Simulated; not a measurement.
For 1T (CdI2-type) ZrS2, PBE-D4 (PAW) gives:

| Quantity | Result |
|---|---|
| equilibrium lattice constant a | 3.648 Å |
| lattice parameter c | 5.821 Å |

### Question
What does HSE06 (PAW) give for the same quantities?

### Answer

- lattice constant a: 3.677 Å (increases by 0.8 %)
- lattice parameter c: 6.563 Å (goes up by 13 %)

For comparison: lattice constant a 3.662 Å (measured, temperature not stated, not corrected to a static lattice; as tabulated in Björkman (2014), arXiv:1406.2436); lattice parameter c 5.805 Å (measured, temperature not stated, zero-point anharmonic expansion removed (computed with revB86b-DF2); no thermal correction; as tabulated in Björkman (2014), arXiv:1406.2436).

Changes are worked out from the printed values.

Unless a cell is named, each level is at its own relaxed cell (PBE-D4 22.36, HSE06 25.62 Å³/atom).

Caveats: the cell comes from a level without a dispersion term, which matters for the spacing of layers, chains or molecules (HSE06). The program's density-functional and Hartree–Fock values are scalar-relativistic unless marked +SOC, with PAW data made under PBE.
